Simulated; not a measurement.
Rock-salt CaTe, treated with PBEsol-D3(BJ) (PAW).

Run with plane-wave cutoff 520 eV, 10×10×10 k mesh, Fermi–Dirac smearing 0.01 eV, scalar-relativistic PAW data made under PBE.

Energies at three volumes about the minimum:

```tsv
V (Å³/atom)	E − E_lowest (meV/atom)
29.071	1.65
29.664	0.00
30.258	1.66
```

Q: Fit a parabola by hand: where is the minimum, what lattice constant follows, and what is the bulk modulus?

A: Slopes: (0.00 − 1.65)/(29.664 − 29.071) = -2.782 and (1.66 − 0.00)/(30.258 − 29.664) = 2.795 meV/Å³. Curvature E″ = 2 × (2.795 − (-2.782))/(30.258 − 29.071) = 9.397 meV/Å⁶. From the middle of the first interval, the slope vanishes at V0 = 29.3675 − (-2.782)/9.397 = 29.664 Å³/atom. B = V0 E″ = 29.664 × 9.397 meV/Å³ × 0.1602 GPa per meV/Å³ = 44.7 GPa. With 8 atoms in the cube, a = (8 × 29.664)^(1/3) = 6.191 Å. The full Birch–Murnaghan fit to all volumes gives V0 = 29.654 Å³/atom and B0 = 44.7 GPa.

Measured, for comparison: bulk modulus 41.8 GPa (temperature not stated, not corrected to a static lattice; as tabulated in Roshan et al. (2021), arXiv:2110.13857); lattice constant a 6.348 Å (room temperature, not corrected to a static lattice; as tabulated in Lucero et al. (2012), arXiv:1111.4515). Computed (rounded) less measured: bulk modulus +7 %. A static lattice is as a rule a little smaller and stiffer than an uncorrected measurement, which narrows the difference in the bulk modulus and would widen misses of the other sign.
